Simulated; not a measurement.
# CH₅ (doublet): correlated methods under varied settings at distance C1–H5 along a hydrogen transfer = 1.231 Å

What do other methods and options give for CH₅ (doublet) at this geometry, and how long do they take?

Method: the settings change from run to run; program: unnamed code, Gaussian basis.

7 further runs of the same task are left out: 1 for a mislabelled method, 5 that didn't finish, 1 set aside as unsound or not needed.

### 1 The geometry

The geometry derives from fragments relaxed apart (PBE0/def2-TZVP) and kept rigid, so it is no stationary point. A hydrogen atom is moved between rigid fragments.

6 atoms, charge 0, spin multiplicity 2.

Atoms are counted from 1 here; the program's logs count them from 0.

Bond lengths: C1–H2 1.090 Å, C1–H3 1.090 Å, C1–H4 1.090 Å, C1–H5 1.231 Å. Angles: H2–C1–H3 109.5°, H2–C1–H4 109.5°, H2–C1–H5 109.5°, H3–C1–H4 109.5°, H3–C1–H5 109.5°, H4–C1–H5 109.5°.

### 2 BCCD(T) on UHF/cc-pVDZ

Input file in.yaml:

```yaml
crystal:
  periodic: [false, false, false]
  atoms:
    - {symbol: C, position_ang: [-0.146037, 0.000000, 0.000000]}
    - {symbol: H, position_ang: [-0.509243, 1.027301, 0.000000]}
    - {symbol: H, position_ang: [-0.509243, -0.513650, 0.889668]}
    - {symbol: H, position_ang: [-0.509243, -0.513650, -0.889669]}
    - {symbol: H, position_ang: [1.084963, 0.000000, 0.000000]}
    - {symbol: H, position_ang: [2.182963, 0.000000, 0.000000]}
basis:
  gaussian: {orbitals: cc-pVDZ}
magnetization: {spin_polarized: true, initial_magnetization: 1}
correlation: {method: bccd_t, electrons: valence}
accuracy: high
output: {forces: true}
```

Command:

```sh
dft run in.yaml --threads 1 --pin off --events-out ev --progress --plain --max-ram 2393MiB
```

The program printed, cut to the lines that bear on the results:

```text
Functional definition: HF
  name "HF"
  cite "Fock, Z. Phys. 61, 126 (1930) doi:10.1007/BF01340294"
  parent pbe
[...]
869 factors; integrals over basis functions are off by at most 3.4e-9 eV
[...]
mean field -1106.60621441 eV, -40.6670282948 hartree, gradient 2.8e-8 eV, S^2 0.772152; 1 other end points of the search recorded, 0 dependent functions left out
1 core orbitals not correlated: weight in the atoms' cores, before any rotation towards them, 1.000 or more for the frozen orbitals, at most 0.000 for the correlated occupied ones
reference -1106.60621441 eV, -40.6670282948 hartree; 5, 4 occupied and 33, 34 virtual orbitals, 869 factors
second order -4.57691667 eV of doubles, -0.00000000 eV of singles
cycle   1  -5.10476847 eV  change   -5.3e-1 eV  update   4.9e-2
[...]
cycle  22  -5.30735928 eV  change   2.6e-10 eV  update  3.0e-10
perturbative correction -0.12235944 eV, -0.0044966265 hartree
[...]
Total energy: -1112.03593312 eV, -40.8665667772 hartree
Atom 0 at    -0.146037     0.000000     0.000000 Å, force     0.872072     0.000017    -0.000000 eV/Å
Atom 1 at    -0.509243     1.027301     0.000000 Å, force     0.054311     0.559776    -0.000000 eV/Å
Atom 2 at    -0.509243    -0.513650     0.889668 Å, force     0.054305    -0.279897     0.484793 eV/Å
Atom 3 at    -0.509243    -0.513650    -0.889669 Å, force     0.054305    -0.279897    -0.484793 eV/Å
Atom 4 at     1.084963     0.000000     0.000000 Å, force    -1.690503    -0.000000    -0.000000 eV/Å
Atom 5 at     2.182963     0.000000     0.000000 Å, force     0.655511    -0.000000     0.000000 eV/Å
Dipole moment:    -0.126724    -0.000000    -0.000000 e Å
```

Wall time 7.5 s (1 thread of Intel Xeon Platinum 8259CL at 2.50GHz, shared host); peak memory 0.28 GiB.

From the report: ⟨S²⟩ of the determinant 0.772 (pure doublet: 0.75); correlation -5.4297 eV; largest double amplitude 0.05.

### 3 BCCD(T) on ROHF/6-31G

Changes to in.yaml since step 2:

```diff
@@ -10,6 +10,6 @@
 basis:
-  gaussian: {orbitals: cc-pVDZ}
-magnetization: {spin_polarized: true, initial_magnetization: 1}
-correlation: {method: bccd_t, electrons: valence}
-accuracy: high
+  gaussian: {orbitals: 6-31G}
+magnetization: {spin_polarized: false, initial_magnetization: 1}
+correlation: {method: bccd_t, electrons: outside_noble_gas}
+scf: {lower_state_search: off}
 output: {forces: true}
```

Launched as before.

The program printed, cut to the lines that bear on the results:

```text
Functional definition: HF
  name "HF"
  cite "Fock, Z. Phys. 61, 126 (1930) doi:10.1007/BF01340294"
  parent pbe
[...]
287 factors; integrals over basis functions are off by at most 4.9e-4 eV
[...]
mean field -1105.89122660 eV, -40.6407529774 hartree, gradient 6.9e-6 eV, S^2 0.750000; 0 other end points of the search recorded, 0 dependent functions left out
1 core orbitals not correlated: weight in the atoms' cores, before any rotation towards them, 1.000 or more for the frozen orbitals, at most 0.000 for the correlated occupied ones
reference -1105.89122660 eV, -40.6407529774 hartree; 5, 4 occupied and 13, 14 virtual orbitals, 287 factors
second order -2.86213729 eV of doubles, -0.06836040 eV of singles
cycle   1  -3.33406951 eV  change   -4.0e-1 eV  update   4.9e-2
[...]
cycle  10  -3.53084917 eV  change   -3.8e-7 eV  update   1.5e-6
perturbative correction -0.05468536 eV, -0.0020096498 hartree
[...]
Total energy: -1109.47676112 eV, -40.7725189410 hartree
Atom 0 at    -0.146037     0.000000     0.000000 Å, force     0.714203     0.000016    -0.000000 eV/Å
Atom 1 at    -0.509243     1.027301     0.000000 Å, force     0.107944     0.458382     0.000000 eV/Å
Atom 2 at    -0.509243    -0.513650     0.889668 Å, force     0.107938    -0.229199     0.396982 eV/Å
Atom 3 at    -0.509243    -0.513650    -0.889669 Å, force     0.107938    -0.229199    -0.396982 eV/Å
Atom 4 at     1.084963     0.000000     0.000000 Å, force    -1.926285    -0.000000     0.000000 eV/Å
Atom 5 at     2.182963     0.000000     0.000000 Å, force     0.888262     0.000000    -0.000000 eV/Å
Dipole moment:    -0.123737    -0.000000    -0.000000 e Å
Checks for a lower state left out: starts, cluster_reference, orbital_swaps, neighbouring_geometries, increment
```

It took 0.75 s on 1 thread of Intel Xeon Platinum 8259CL at 2.50GHz, shared host.

From the report: correlation -3.5855 eV; largest double amplitude 0.07.

### 4 HF/6-31G

Changes to in.yaml since step 3:

```diff
@@ -10,6 +10,5 @@
 basis:
-  gaussian: {orbitals: 6-31G}
+  gaussian: {orbitals: 6-31G, point_charges: [{charge: -0.50, position_ang: [5.290, 0.287, 0.724]}]}
 magnetization: {spin_polarized: false, initial_magnetization: 1}
-correlation: {method: bccd_t, electrons: outside_noble_gas}
-scf: {lower_state_search: off}
-output: {forces: true}
+hamiltonian: {xc: hf}
+output: {forces: true, orbitals: {seedname: orbitals}}
```

Same command.

The program printed, cut to the lines that bear on the results:

```text
Functional definition: HF
  name "HF"
  cite "Fock, Z. Phys. 61, 126 (1930) doi:10.1007/BF01340294"
  parent pbe
[...]
287 factors; integrals over basis functions are off by at most 4.9e-4 eV
[...]
mean field -1105.86721464 eV, -40.6398705541 hartree, gradient 1.5e-5 eV, S^2 0.750000; 0 other end points of the search recorded, 0 dependent functions left out
[...]
reference -1105.86721464 eV, -40.6398705541 hartree; 6, 5 occupied and 13, 14 virtual orbitals, 287 factors
Total energy: -1105.86721464 eV, -40.6398705541 hartree
Atom 0 at    -0.146037     0.000000     0.000000 Å, force     1.345985    -0.001054    -0.002207 eV/Å
Atom 1 at    -0.509243     1.027301     0.000000 Å, force     0.275182    -0.182223     0.001439 eV/Å
Atom 2 at    -0.509243    -0.513650     0.889668 Å, force     0.277075     0.092800    -0.158030 eV/Å
Atom 3 at    -0.509243    -0.513650    -0.889669 Å, force     0.265674     0.088115     0.152800 eV/Å
Atom 4 at     1.084963     0.000000     0.000000 Å, force    -3.744903     0.002510     0.006359 eV/Å
Atom 5 at     2.182963     0.000000     0.000000 Å, force     1.578332    -0.000616    -0.001553 eV/Å
Dipole moment:    -0.004611     0.001307     0.003326 e Å
```

Run time: 0.18 s. Hardware: 1 thread of Intel Xeon Platinum 8259CL at 2.50GHz, shared host.

### 5 CISD/6-31G

Changes to in.yaml since step 4:

```diff
@@ -10,5 +10,5 @@
 basis:
-  gaussian: {orbitals: 6-31G, point_charges: [{charge: -0.50, position_ang: [5.290, 0.287, 0.724]}]}
+  gaussian: {orbitals: 6-31G}
 magnetization: {spin_polarized: false, initial_magnetization: 1}
-hamiltonian: {xc: hf}
-output: {forces: true, orbitals: {seedname: orbitals}}
+correlation: {active_space: {ras: {orbitals: [4, 1, 13], electrons: 9, max_holes: 2, max_particles: 2}, fixed_orbitals: true}}
+scf: {lower_state_search: full}
```

The command is unchanged.

The program printed:

```text
Functional definition: HF
  name "HF"
  cite "Fock, Z. Phys. 61, 126 (1930) doi:10.1007/BF01340294"
  parent pbe
  exchange = exact_x
  correlation = 0
287 factors; integrals over basis functions are off by at most 4.9e-4 eV
mean field evaluation 1: about -1105.0128 eV, gradient 1.4e1 eV
mean field evaluation 2: about -1105.0087 eV, gradient 1.4e1 eV
mean field evaluation 4: about -1105.8228 eV, gradient 2.3e0 eV
mean field evaluation 8: about -1105.8912 eV, gradient 7.4e-3 eV
mean field evaluation 16: about -1103.7380 eV, gradient 2.0e1 eV
mean field evaluation 32: about -1105.8877 eV, gradient 7.1e-1 eV
mean field -1105.89122660 eV, -40.6407529774 hartree, gradient 6.9e-6 eV, S^2 0.750000; 3 other end points of the search recorded, 0 dependent functions left out
reference -1105.89122660 eV, -40.6407529774 hartree; 6, 5 occupied and 13, 14 virtual orbitals, 287 factors
state -1109.26136862 eV, -40.7646034126 hartree
Total energy: -1109.26136862 eV, -40.7646034126 hartree
```

Run time: 0.45 s. Hardware: 1 thread of Intel Xeon Platinum 8259CL at 2.50GHz, shared host.

From the report: 3,916 determinants.

### 6 CCSD(T) on ROHF/6-31G

Changes to in.yaml since step 5:

```diff
@@ -12,3 +12,2 @@
 magnetization: {spin_polarized: false, initial_magnetization: 1}
-correlation: {active_space: {ras: {orbitals: [4, 1, 13], electrons: 9, max_holes: 2, max_particles: 2}, fixed_orbitals: true}}
-scf: {lower_state_search: full}
+correlation: {method: ccsd_t, electrons: all}
```

Same command.

The program printed, cut to the lines that bear on the results:

```text
Functional definition: HF
  name "HF"
  cite "Fock, Z. Phys. 61, 126 (1930) doi:10.1007/BF01340294"
  parent pbe
[...]
287 factors; integrals over basis functions are off by at most 4.9e-4 eV
[...]
mean field -1105.89122660 eV, -40.6407529774 hartree, gradient 6.9e-6 eV, S^2 0.750000; 1 other end points of the search recorded, 0 dependent functions left out
[...]
reference -1105.89122660 eV, -40.6407529774 hartree; 6, 5 occupied and 13, 14 virtual orbitals, 287 factors
second order -2.89631736 eV of doubles, -0.06836838 eV of singles
cycle   1  -3.35043132 eV  change   -3.8e-1 eV  update   4.8e-2
[...]
cycle   9  -3.56337423 eV  change   -1.4e-6 eV  update   8.4e-6
perturbative correction -0.05464062 eV, -0.0020080056 hartree
Total energy: -1109.50924144 eV, -40.7737125707 hartree
```

Wall time 0.48 s (1 thread of Intel Xeon Platinum 8259CL at 2.50GHz, shared host).

From the report: correlation -3.6180 eV; T1 0.019; largest double amplitude 0.07.

### 7 HF/6-31G*

Changes to in.yaml since step 6:

```diff
@@ -10,4 +10,6 @@
 basis:
-  gaussian: {orbitals: 6-31G}
-magnetization: {spin_polarized: false, initial_magnetization: 1}
-correlation: {method: ccsd_t, electrons: all}
+  gaussian: {orbitals: "6-31G*"}
+magnetization: {spin_polarized: true, initial_magnetization: 1}
+hamiltonian: {xc: hf}
+scf: {lower_state_search: off}
+output: {orbitals: {seedname: orbitals}}
```

The command is unchanged.

The program printed:

```text
Functional definition: HF
  name "HF"
  cite "Fock, Z. Phys. 61, 126 (1930) doi:10.1007/BF01340294"
  parent pbe
  exchange = exact_x
  correlation = 0
these checks for a lower state are left out or cut short: stability, starts, cluster_reference, orbital_swaps, neighbouring_geometries, increment
302 factors; integrals over basis functions are off by at most 8.5e-4 eV
mean field evaluation 1: about -1105.2930 eV, gradient 1.2e1 eV
mean field evaluation 2: about -1105.2917 eV, gradient 1.2e1 eV
mean field evaluation 4: about -1106.3738 eV, gradient 1.9e0 eV
mean field evaluation 8: about -1106.4278 eV, gradient 5.8e-3 eV
mean field -1106.42781880 eV, -40.6604723772 hartree, gradient 7.6e-6 eV, S^2 0.772191; 0 other end points of the search recorded, 0 dependent functions left out
reference -1106.42781880 eV, -40.6604723772 hartree; 6, 5 occupied and 19, 20 virtual orbitals, 302 factors
Total energy: -1106.42781880 eV, -40.6604723772 hartree
Checks for a lower state left out: stability, starts, cluster_reference, orbital_swaps, neighbouring_geometries, increment
```

It took 0.12 s on 1 thread of Intel Xeon Platinum 8259CL at 2.50GHz, shared host.

From the report: ⟨S²⟩ of the determinant 0.772 (pure doublet: 0.75).

### 8 BCCD(T) on ROHF/6-31G

Changes to in.yaml since step 7:

```diff
@@ -10,6 +10,5 @@
 basis:
-  gaussian: {orbitals: "6-31G*"}
-magnetization: {spin_polarized: true, initial_magnetization: 1}
-hamiltonian: {xc: hf}
+  gaussian: {orbitals: 6-31G}
+magnetization: {spin_polarized: false, initial_magnetization: 1}
+correlation: {method: bccd_t, electrons: valence}
 scf: {lower_state_search: off}
-output: {orbitals: {seedname: orbitals}}
```

Same command.

The program printed, cut to the lines that bear on the results:

```text
Functional definition: HF
  name "HF"
  cite "Fock, Z. Phys. 61, 126 (1930) doi:10.1007/BF01340294"
  parent pbe
[...]
287 factors; integrals over basis functions are off by at most 4.9e-4 eV
[...]
mean field -1105.89122660 eV, -40.6407529774 hartree, gradient 6.9e-6 eV, S^2 0.750000; 0 other end points of the search recorded, 0 dependent functions left out
1 core orbitals not correlated: weight in the atoms' cores, before any rotation towards them, 1.000 or more for the frozen orbitals, at most 0.000 for the correlated occupied ones
reference -1105.89122660 eV, -40.6407529774 hartree; 5, 4 occupied and 13, 14 virtual orbitals, 287 factors
second order -2.86213729 eV of doubles, -0.06836040 eV of singles
cycle   1  -3.33406952 eV  change   -4.0e-1 eV  update   4.9e-2
[...]
cycle   9  -3.53084881 eV  change    5.9e-6 eV  update   5.0e-6
perturbative correction -0.05468536 eV, -0.0020096499 hartree
Total energy: -1109.47676076 eV, -40.7725189276 hartree
Checks for a lower state left out: stability, starts, cluster_reference, orbital_swaps, neighbouring_geometries, increment
```

Run time: 0.63 s. Hardware: 1 thread of Intel Xeon Platinum 8259CL at 2.50GHz, shared host.

From the report: correlation -3.5855 eV; largest double amplitude 0.07.

### 9 CCSDT/6-31G

Changes to in.yaml since step 8:

```diff
@@ -11,4 +11,5 @@
   gaussian: {orbitals: 6-31G}
-magnetization: {spin_polarized: false, initial_magnetization: 1}
-correlation: {method: bccd_t, electrons: valence}
-scf: {lower_state_search: off}
+magnetization: {spin_polarized: true, initial_magnetization: 1}
+hamiltonian: {xc: {name: r2SCAN}}
+correlation: {method: ccsdt, electrons: outside_noble_gas}
+output: {forces: true}
```

Same command.

The program printed, cut to the lines that bear on the results:

```text
Functional definition: r2SCAN
  name "r2SCAN"
  cite "Furness, Kaplan, Ning, Perdew & Sun, J. Phys. Chem. Lett. 11, 8208 (2020) doi:10.1021/acs.jpclett.0c02405"
  cite "Furness, Kaplan, Ning, Perdew & Sun, J. Phys. Chem. Lett. 11, 9248 (2020) doi:10.1021/acs.jpclett.0c03077"
  parent r2scan
[...]
442 factors; integrals over basis functions are off by at most 2.0e-7 eV
[...]
mean field -1114.61105948 eV, -40.9612009254 hartree, gradient 3.5e-6 eV, S^2 0.757041; 0 other end points of the search recorded, 0 dependent functions left out
1 core orbitals not correlated: weight in the atoms' cores, before any rotation towards them, 1.000 or more for the frozen orbitals, at most 0.000 for the correlated occupied ones
reference -1105.92656133 eV, -40.6420515051 hartree; 5, 4 occupied and 13, 14 virtual orbitals, 442 factors
second order -2.85802585 eV of doubles, -0.07825838 eV of singles
cycle   1  -3.28838622 eV  change   -3.6e-1 eV  update   5.0e-2
[...]
cycle  13  -3.54539991 eV  change    4.7e-7 eV  update   3.0e-7
[...]
Total energy: -1109.47196124 eV, -40.7723425486 hartree
Atom 0 at    -0.146037     0.000000     0.000000 Å, force     0.708964     0.000016     0.000000 eV/Å
Atom 1 at    -0.509243     1.027301     0.000000 Å, force     0.106849     0.462391    -0.000000 eV/Å
Atom 2 at    -0.509243    -0.513650     0.889668 Å, force     0.106844    -0.231204     0.400454 eV/Å
Atom 3 at    -0.509243    -0.513650    -0.889669 Å, force     0.106844    -0.231204    -0.400454 eV/Å
Atom 4 at     1.084963     0.000000     0.000000 Å, force    -1.914980    -0.000000     0.000000 eV/Å
Atom 5 at     2.182963     0.000000     0.000000 Å, force     0.885479     0.000000     0.000000 eV/Å
Dipole moment:    -0.123946    -0.000000     0.000000 e Å
```

Wall time 6 s (1 thread of Intel Xeon Platinum 8259CL at 2.50GHz, shared host).

From the report: ⟨S²⟩ of the determinant 0.757 (pure doublet: 0.75); correlation -3.5454 eV; T1 0.012; largest double amplitude 0.07. The orbitals are Kohn-Sham ones, so correlation energy and T1 don't compare with those on Hartree-Fock orbitals.

### 10 All runs side by side

Where basis and cores are those of an earlier FCI/6-31G run (-1109.4875 eV), and the state is the same kind, the miss against it is given.

```csv
level,correlated,functions,energy (eV),from FCI (meV),time
BCCD(T) on UHF/cc-pVDZ,valence,39,-1112.0359,,7.5 s
BCCD(T) on ROHF/6-31G,outside noble gas,19,-1109.4768,10.7,0.75 s
HF/6-31G (beside a point charge),,19,-1105.8672,,0.18 s
CISD/6-31G,outside noble gas,19,-1109.2614,226.1,0.45 s
CCSD(T) on ROHF/6-31G,all,19,-1109.5092,,0.48 s
HF/6-31G*,,25,-1106.4278,,0.12 s
BCCD(T) on ROHF/6-31G,valence,19,-1109.4768,10.7,0.63 s
CCSDT/6-31G (on r2SCAN orbitals),outside noble gas,19,-1109.4720,15.5,6 s
```

### 11 Summary of results

```
quantity                          value
    runs                              8
quickest              HF/6-31G*, 0.12 s
 slowest  BCCD(T) on UHF/cc-pVDZ, 7.5 s
```

**Reading.** Total energies in different bases, with other cores or another treatment of relativity can't be set against each other. BCCD(T) on UHF/cc-pVDZ took 63 times as long as HF/6-31G*; the jobs differ in more than the method. Among the correlated runs with a miss given, it spans +11 to +226 meV. Cores frozen from Kohn-Sham orbitals shift the total energy.
